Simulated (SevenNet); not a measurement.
Rock-salt RbF, treated with the machine-learned potential SevenNet-l3i5 (trained on PBE and PBE+U data).

The volume scan:

```csv
V (Å³/atom),E − E_lowest (meV/atom),P (GPa)
22.272,6.96,1.662
22.627,3.80,1.189
22.983,1.65,0.760
23.338,0.41,0.366
23.693,0.00,0.004
24.049,0.37,-0.330
24.404,1.45,-0.638
24.760,3.18,-0.919
25.115,5.51,-1.176
```

Question: Estimate the bulk modulus from the pressures at 23.338 and 24.049 Å³/atom, and compare it with a fit to all energies.

Answer: B = −V dP/dV. Between V = 23.338 and 24.049 Å³/atom, dP/dV = (-0.330 − (0.366))/(24.049 − 23.338) = -0.979 GPa per Å³/atom; at the midpoint 23.694 Å³/atom this gives B ≈ 23.2 GPa. The third-order Birch–Murnaghan fit gives V0 = 23.697 Å³/atom, B0 = 23.2 GPa, B′ = 4.6, which lies within 1 % of that estimate.

Measured, for comparison: bulk modulus 30.1 GPa (4 K, zero-point motion not removed; as tabulated in Doll and Stoll (1998), arXiv:cond-mat/9801031). Computed (rounded) less measured: bulk modulus -23 %.

A machine-learned potential is trained on density-functional data: it inherits that level's misses and adds fitting errors of its own.

Note: this model's volume lies 5 % above that of the starting cell (a measured, published or database cell).

The result took very roughly 3 core-seconds.
